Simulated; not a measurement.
For 1T (CdI2-type) TiSe2, rVV10 (plane waves, PAW) gives:

* **equilibrium lattice constant a**: 3.581 Å
* **c axis length**: 6.061 Å
* **enthalpy of formation**: -1.084 eV/atom

Question: What does HSE06 (plane waves, PAW) give for the same quantities?

Answer: 
- lattice constant a: 3.547 Å (decreases by 0.9 %)
- lattice parameter c: 6.676 Å (grows by 10 %)
- formation enthalpy: -1.292 eV/atom (moves by -0.208 eV/atom)

For comparison: lattice constant a 3.536 Å (measured, temperature not stated, not corrected to a static lattice; as tabulated in Björkman (2014), arXiv:1406.2436); lattice parameter c 5.996 Å (measured, temperature not stated, zero-point anharmonic expansion removed (computed with revB86b-DF2); no thermal correction; as tabulated in Björkman (2014), arXiv:1406.2436).

Changes are worked out from the printed values.

Unless a cell is named, each level is at its own relaxed cell (rVV10 22.43, HSE06 24.24 Å³/atom).

Caveats: hybrids on metals are sensitive to the k mesh and can open a false gap (HSE06); the cell comes from a level without a dispersion term, which matters for the spacing of layers, chains or molecules (HSE06). The program's density-functional and Hartree–Fock values are scalar-relativistic unless marked +SOC, with PAW data made under PBE.
